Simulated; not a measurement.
Property card for CaSe

CaSe:
Space group Fm-3m (No. 225); a = b = c = 5.9422 Å, α = β = γ = 90.00°

```csv
atom,site,symmetry,x,y,z
Ca,4a,m-3m,0.0000,0.0000,0.0000
Se,4b,m-3m,0.5000,0.5000,0.5000
```
(The calculation used a cell of 2 atoms; values per cell refer to that cell.)

Space group Fm-3m (No. 225), rock salt; conventional cell a = b = c = 5.942 Å, α = β = γ = 90.00°.

Method: HSE06 (plane waves, PAW). The cell and atoms are relaxed at this level. Other levels are named where they apply.

**Cell and energy**

| Item | Value |
|---|---|
| Volume per atom | 26.23 Å³ |
| Density | 3.77 g/cm³ |

**Electronic structure**

| Quantity | Value |
|---|---|
| Band gap | 3.01 eV (indirect) |
| Valence-band maximum | at Γ |
| Conduction-band minimum | at X (3 equivalent valleys) |
| Smallest direct gap on the standard path | 4.04 eV |
| Gap with spin–orbit coupling | 2.86 eV (at the special points and the edges found without it) |

**Mechanics**

| Quantity | Result |
|---|---|
| Bulk modulus (Birch–Murnaghan fit) | 50.7 GPa |
| Pressure derivative B′ | 4.1 |

**Charges**

| Quantity | Result |
|---|---|
| Bader charges | Ca +1.51, Se -1.51 e |

Measured values beside these (the calculation is for a static lattice, so differences also hold thermal and zero-point effects unless the basis says static lattice):

| quantity | measured | HSE06 | basis and source |
|---|---|---|---|
| gap (eV) | 3.85 | 3.01 (2.86 with spin–orbit coupling) | indirect; temperature not stated; as given in arXiv:2211.14644 |
| a (Å) | 5.916 | 5.942 | room temperature; as given in M J Lucero, T M Henderson, G E Scuseria, Journal of Physics Condensed Matter (2012), arXiv:1111.4515 |
| B₀ (GPa) | 51.0 | 50.7 | temperature not stated; as given in S. C. Rakesh Roshan, N. Yedukondalu, Rajmohan Muthaiah et al., ACS Applied Energy Materials (2021), arXiv:2110.13857 |

Symmetry was held in the HSE06 relaxation. The hybrid was solved on a coarse mesh, the path and, where they were found, the r²SCAN edge points; its band edges are the extreme levels among these. Spin–orbit coupling is left out wherever it is not named.

Potentials: the later of the program's two PAW sets.
